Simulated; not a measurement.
# SiP+ (triplet): correlated methods under varied settings

What do other methods and options give for SiP+ (triplet) at this geometry, and how long do they take?

Method: the settings change from run to run; program: unnamed code, Gaussian basis.

16 further runs of the same task are left out: 5 that didn't finish, 11 set aside as unsound or not needed.

## (1) What is computed

The geometry is a PBE0/def2-TZVP stationary point (not a proven minimum) of the parent state, kept for this charge and spin.

2 atoms, charge 1, spin multiplicity 3.

Atoms are counted from 1 here; the program's logs count them from 0.

Bond lengths: Si1–P2 2.343 Å.

## (2) MRCISD+Q(relaxed)(4,4)/def2-SVP

Contents of in.yaml:

```yaml
crystal:
  periodic: [false, false, false]
  atoms:
    - {symbol: Si, position_ang: [0.000000, 0.000000, 0.000000]}
    - {symbol: P, position_ang: [0.000000, 0.000000, 2.343000]}
basis:
  gaussian: {orbitals: def2-SVP}
total_charge: 1
magnetization: {spin_polarized: false, initial_magnetization: 2}
correlation: {method: fic_mrcisd_q_relaxed, electrons: valence, active_space: {window: {electrons: 4, orbitals: 4}}}
```

The run is started by

```sh
> dft run in.yaml --threads 1 --pin off --events-out ev --progress --plain --max-ram 2393MiB
```

Output (excerpt; [...] marks lines left out):

```text
Functional definition: HF
  name "HF"
  cite "Fock, Z. Phys. 61, 126 (1930) doi:10.1007/BF01340294"
  parent pbe
[...]
324 factors; integrals over basis functions are off by at most 1.3e-3 eV
[...]
mean field -17118.96999072 eV, -629.1105435044 hartree, gradient 1.8e-6 eV, S^2 2.000000; 11 other end points of the search recorded, 0 dependent functions left out
reference -17118.96999072 eV, -629.1105435044 hartree; 15, 13 occupied and 21, 23 virtual orbitals, 324 factors
state -17119.44411018 eV, -629.1279670731 hartree
contracted CI cycle   1: correlation 0.00000000 eV, 0.0000000000 hartree, residual 1.28e1 eV
contracted CI cycle   2: correlation -3.62597584 eV, -0.1332521543 hartree, residual 2.43e0 eV
contracted CI cycle   3: correlation -3.80244909 eV, -0.1397374265 hartree, residual 1.15e0 eV
contracted CI cycle   4: correlation -3.84173273 eV, -0.1411810738 hartree, residual 5.10e-1 eV
contracted CI cycle   5: correlation -3.85064312 eV, -0.1415085246 hartree, residual 2.13e-1 eV
contracted CI cycle   6: correlation -3.85206969 eV, -0.1415609499 hartree, residual 9.15e-2 eV
contracted CI cycle   7: correlation -3.85237658 eV, -0.1415722279 hartree, residual 4.24e-2 eV
contracted CI cycle   8: correlation -3.85243278 eV, -0.1415742933 hartree, residual 1.84e-2 eV
contracted CI cycle   9: correlation -3.85244322 eV, -0.1415746769 hartree, residual 7.37e-3 eV
contracted CI cycle  10: correlation -3.85244489 eV, -0.1415747385 hartree, residual 3.22e-3 eV
[...]
state -17119.44411018 eV, -629.1279670731 hartree; corrected -17123.72933241 eV, -629.2854460855 hartree
state -17119.31911206 eV, -629.1233734769 hartree
contracted CI cycle   1: correlation 0.00000000 eV, 0.0000000000 hartree, residual 1.29e1 eV
contracted CI cycle   2: correlation -3.74829401 eV, -0.1377472642 hartree, residual 2.79e0 eV
contracted CI cycle   3: correlation -3.95111479 eV, -0.1452007903 hartree, residual 9.80e-1 eV
contracted CI cycle   4: correlation -3.97776251 eV, -0.1461800761 hartree, residual 3.81e-1 eV
contracted CI cycle   5: correlation -3.98220988 eV, -0.1463435137 hartree, residual 1.52e-1 eV
contracted CI cycle   6: correlation -3.98297413 eV, -0.1463715994 hartree, residual 6.89e-2 eV
contracted CI cycle   7: correlation -3.98312119 eV, -0.1463770037 hartree, residual 2.98e-2 eV
contracted CI cycle   8: correlation -3.98314593 eV, -0.1463779130 hartree, residual 1.19e-2 eV
contracted CI cycle   9: correlation -3.98314988 eV, -0.1463780583 hartree, residual 4.95e-3 eV
contracted CI cycle  10: correlation -3.98315064 eV, -0.1463780861 hartree, residual 2.02e-3 eV
contracted CI cycle  11: correlation -3.98315076 eV, -0.1463780904 hartree, residual 7.50e-4 eV
contracted CI cycle  12: correlation -3.98315077 eV, -0.1463780909 hartree, residual 2.65e-4 eV
state -17119.31911206 eV, -629.1233734769 hartree; corrected -17123.78171658 eV, -629.2873711682 hartree
state -17119.31911206 eV, -629.1233734769 hartree; corrected -17123.78171658 eV, -629.2873711682 hartree
WARN: the results are in doubt because another end's mean lies 0.125 eV lower, and its corrected mean 0.052 eV higher
Total energy: -17123.78171658 eV, -629.2873711682 hartree
In doubt: another end's mean lies 0.125 eV lower, and its corrected mean 0.052 eV higher
```

It took 3.6 s on 1 thread of Intel Xeon Platinum 8259CL at 2.50GHz, shared host.

From the report: 10 determinants; active occupations 1.97, 1.00, 1.00, 0.03. Mind the lines of doubt at the end of the log.

## (3) HF/STO-3G

Contents of in.yaml:

```yaml
crystal:
  periodic: [false, false, false]
  atoms:
    - {symbol: Si, position_ang: [0.000000, 0.000000, 0.000000]}
    - {symbol: P, position_ang: [0.000000, 0.000000, 2.343000]}
basis:
  gaussian: {orbitals: STO-3G}
total_charge: 1
magnetization: {spin_polarized: false, initial_magnetization: 2}
hamiltonian: {xc: hf}
scf: {lower_state_search: off}
output: {orbitals: {seedname: orbitals}}
```

Same command.

Output:

```text
Functional definition: HF
  name "HF"
  cite "Fock, Z. Phys. 61, 126 (1930) doi:10.1007/BF01340294"
  parent pbe
  exchange = exact_x
  correlation = 0
these checks for a lower state are left out or cut short: stability, starts, cluster_reference, orbital_swaps, neighbouring_geometries, increment
186 factors; integrals over basis functions are off by at most 6.9e-6 eV
mean field evaluation 1: about -16930.8641 eV, gradient 1.4e1 eV
mean field evaluation 2: about -16930.8702 eV, gradient 1.4e1 eV
mean field evaluation 4: about -16932.0161 eV, gradient 3.8e0 eV
mean field evaluation 8: about -16932.3706 eV, gradient 2.7e-2 eV
mean field -16932.37010508 eV, -622.2531241892 hartree, gradient 2.3e-6 eV, S^2 2.000000; 0 other end points of the search recorded, 0 dependent functions left out
reference -16932.37010508 eV, -622.2531241892 hartree; 15, 13 occupied and 3, 5 virtual orbitals, 186 factors
Total energy: -16932.37010508 eV, -622.2531241892 hartree
Checks for a lower state left out: stability, starts, cluster_reference, orbital_swaps, neighbouring_geometries, increment
```

Wall time 0.09 s (1 thread of Intel Xeon Platinum 8259CL at 2.50GHz, shared host).

## (4) CCSDT(Q) on UHF/6-31G*

Contents of in.yaml:

```yaml
crystal:
  periodic: [false, false, false]
  atoms:
    - {symbol: Si, position_ang: [0.000000, 0.000000, 0.000000]}
    - {symbol: P, position_ang: [0.000000, 0.000000, 2.343000]}
basis:
  gaussian: {orbitals: "6-31G*"}
total_charge: 1
magnetization: {spin_polarized: true, initial_magnetization: 2}
correlation: {method: ccsdt_q, electrons: outside_noble_gas}
accuracy: high
scf: {lower_state_search: full}
```

Same command.

Output (excerpt; [...] marks lines left out):

```text
Functional definition: HF
  name "HF"
  cite "Fock, Z. Phys. 61, 126 (1930) doi:10.1007/BF01340294"
  parent pbe
[...]
619 factors; integrals over basis functions are off by at most 4.1e-9 eV
[...]
mean field -17123.62739739 eV, -629.2817000424 hartree, gradient 2.2e-8 eV, S^2 2.082612; 31 other end points of the search recorded, 0 dependent functions left out
determinant -17123.62739739 eV, -629.2817000424 hartree, with singles and doubles -17127.89454375 eV, -629.4385147791 hartree
determinant -17123.17921218 eV, -629.2652295400 hartree, with singles and doubles -17127.22684070 eV, -629.4139771444 hartree
determinant -17122.69352702 eV, -629.2473809395 hartree, with singles and doubles -17127.03191576 eV, -629.4068137850 hartree
determinant -17122.65198355 eV, -629.2458542450 hartree, with singles and doubles -17127.21231363 eV, -629.4134432843 hartree
[...]
determinant -17123.62498881 eV, -629.2816115287 hartree, with singles and doubles -17127.90533567 eV, -629.4389113747 hartree
determinant -17123.62739739 eV, -629.2817000424 hartree, with singles and doubles -17127.90403174 eV, -629.4388634562 hartree
determinant -17123.62498881 eV, -629.2816115287 hartree, with singles and doubles -17127.90477247 eV, -629.4388906776 hartree
10 core orbitals not correlated: weight in the atoms' cores, before any rotation towards them, 1.000 or more for the frozen orbitals, at most 0.000 for the correlated occupied ones
reference -17123.62498881 eV, -629.2816115287 hartree; 5, 3 occupied and 23, 25 virtual orbitals, 619 factors
second order -3.30702892 eV of doubles, -0.00000000 eV of singles
cycle   1  -3.92138647 eV  change   -6.1e-1 eV  update   9.9e-2
[...]
cycle  31  -4.50308009 eV  change  -3.1e-10 eV  update  3.1e-10
perturbative correction -0.01314616 eV, -0.0004831125 hartree
Total energy: -17128.14121506 eV, -629.4475797823 hartree
```

Run time: 23 s. Hardware: 1 thread of Intel Xeon Platinum 8259CL at 2.50GHz, shared host.

From the report: ⟨S²⟩ of the determinant 2.017 (pure triplet: 2.00); correlation -4.5162 eV; T1 0.042; largest double amplitude 0.09.

## (5) CCSDT(Q)/B on UHF/6-31++G**

Contents of in.yaml:

```yaml
crystal:
  periodic: [false, false, false]
  atoms:
    - {symbol: Si, position_ang: [0.000000, 0.000000, 0.000000]}
    - {symbol: P, position_ang: [0.000000, 0.000000, 2.343000]}
basis:
  gaussian: {orbitals: "6-31++G**"}
total_charge: 1
magnetization: {spin_polarized: true, initial_magnetization: 2}
correlation: {method: ccsdt_q_b, electrons: outside_noble_gas}
```

The command is unchanged.

Output (excerpt; [...] marks lines left out):

```text
Functional definition: HF
  name "HF"
  cite "Fock, Z. Phys. 61, 126 (1930) doi:10.1007/BF01340294"
  parent pbe
[...]
674 factors; integrals over basis functions are off by at most 1.7e-7 eV
[...]
mean field -17123.66208076 eV, -629.2829746328 hartree, gradient 3.5e-6 eV, S^2 2.081440; 26 other end points of the search recorded, 0 dependent functions left out
determinant -17123.66208076 eV, -629.2829746328 hartree, with singles and doubles -17127.94775761 eV, -629.4404703523 hartree
determinant -17123.20578593 eV, -629.2662061072 hartree, with singles and doubles -17127.27108568 eV, -629.4156031174 hartree
determinant -17122.71988966 eV, -629.2483497486 hartree, with singles and doubles -17127.07342117 eV, -629.4083390808 hartree
determinant -17122.67840331 eV, -629.2468251533 hartree, with singles and doubles -17127.25515270 eV, -629.4150175913 hartree
[...]
determinant -17123.65978299 eV, -629.2828901914 hartree, with singles and doubles -17127.96023023 eV, -629.4409287127 hartree
determinant -17123.66208076 eV, -629.2829746328 hartree, with singles and doubles -17127.96016793 eV, -629.4409264230 hartree
determinant -17123.65978299 eV, -629.2828901914 hartree, with singles and doubles -17127.96090499 eV, -629.4409535095 hartree
10 core orbitals not correlated: weight in the atoms' cores, before any rotation towards them, 1.000 or more for the frozen orbitals, at most 0.000 for the correlated occupied ones
reference -17123.65978299 eV, -629.2828901914 hartree; 5, 3 occupied and 31, 33 virtual orbitals, 674 factors
second order -3.32771128 eV of doubles, -0.00000000 eV of singles
cycle   1  -3.94172246 eV  change   -6.1e-1 eV  update   9.8e-2
[...]
cycle  18  -4.52678823 eV  change    6.6e-7 eV  update   6.8e-7
perturbative correction -0.01051321 eV, -0.0003863532 hartree
Total energy: -17128.19708443 eV, -629.4496329437 hartree
```

It took 31 s on 1 thread of Intel Xeon Platinum 8259CL at 2.50GHz, shared host.

From the report: ⟨S²⟩ of the determinant 2.017 (pure triplet: 2.00); correlation -4.5373 eV; T1 0.042; largest double amplitude 0.08.

## (6) CCSDT/6-31G

Contents of in.yaml:

```yaml
crystal:
  periodic: [false, false, false]
  atoms:
    - {symbol: Si, position_ang: [0.000000, 0.000000, 0.000000]}
    - {symbol: P, position_ang: [0.000000, 0.000000, 2.343000]}
basis:
  gaussian: {orbitals: 6-31G}
total_charge: 1
magnetization: {spin_polarized: false, initial_magnetization: 2}
hamiltonian: {xc: {name: B3LYP}}
correlation: {method: ccsdt, electrons: all}
output: {forces: true}
```

Same command.

Output (excerpt; [...] marks lines left out):

```text
Functional definition: B3LYP
  name "B3LYP"
  cite "Stephens, Devlin, Chabalowski & Frisch, J. Phys. Chem. 98, 11623 (1994) doi:10.1021/j100096a001"
  cite "Becke, Phys. Rev. A 38, 3098 (1988) doi:10.1103/PhysRevA.38.3098"
  cite "Lee, Yang & Parr, Phys. Rev. B 37, 785 (1988) doi:10.1103/PhysRevB.37.785"
  cite "Vosko, Wilk & Nusair, Can. J. Phys. 58, 1200 (1980) doi:10.1139/p80-159"
[...]
495 factors; integrals over basis functions are off by at most 4.7e-8 eV
[...]
mean field -17154.18397745 eV, -630.4046336478 hartree, gradient 2.5e-6 eV, S^2 2.000000; 2 other end points of the search recorded, 0 dependent functions left out
[...]
unrestricted determinant -17122.52553779 eV, -629.2412074492 hartree, S^2 2.8173
reference -17122.09870499 eV, -629.2255216332 hartree; 15, 13 occupied and 11, 13 virtual orbitals, 495 factors
second order -2.26227088 eV of doubles, -0.28918424 eV of singles
cycle   1  -2.67243767 eV  change   -1.3e-1 eV  update   1.0e-1
[...]
cycle  17  -3.02622894 eV  change    7.8e-9 eV  update   1.5e-7
[...]
Total energy: -17125.12493394 eV, -629.3367334955 hartree
Atom 0 at     0.000000     0.000000     0.000000 Å, force    -0.000000     0.000000    -0.753687 eV/Å
Atom 1 at     0.000000     0.000000     2.343000 Å, force     0.000000     0.000000     0.753687 eV/Å
Dipole moment:    -0.000000     0.000000    -0.542759 e Å
```

Wall time 97 s (1 thread of Intel Xeon Platinum 8259CL at 2.50GHz, shared host); peak memory 1.1 GiB.

From the report: correlation -3.0262 eV; T1 0.013; largest double amplitude 0.10. The orbitals are Kohn-Sham ones, so correlation energy and T1 don't compare with those on Hartree-Fock orbitals.

## (7) The runs in one table

 † marks a result that the program doubts.

```
                            level         correlated  functions  energy (eV)    time
MRCISD+Q(relaxed)(4,4)/def2-SVP †            valence         36  -17123.7817   3.6 s
                        HF/STO-3G                            18  -16932.3701  0.09 s
           CCSDT(Q) on UHF/6-31G*  outside noble gas         38  -17128.1412    23 s
      CCSDT(Q)/B on UHF/6-31++G**  outside noble gas         46  -17128.1971    31 s
  CCSDT/6-31G (on B3LYP orbitals)                all         26  -17125.1249    97 s
```

## (8) Results

| quantity | value |
| --- | --- |
| runs | 5 |
| quickest | HF/STO-3G, 0.09 s |
| slowest | CCSDT/6-31G (on B3LYP orbitals), 97 s |

What this shows: Total energies in different bases, with other cores or another treatment of relativity can't be set against each other. CCSDT/6-31G (on B3LYP orbitals) took 1078 times as long as HF/STO-3G; the jobs differ in more than the method.
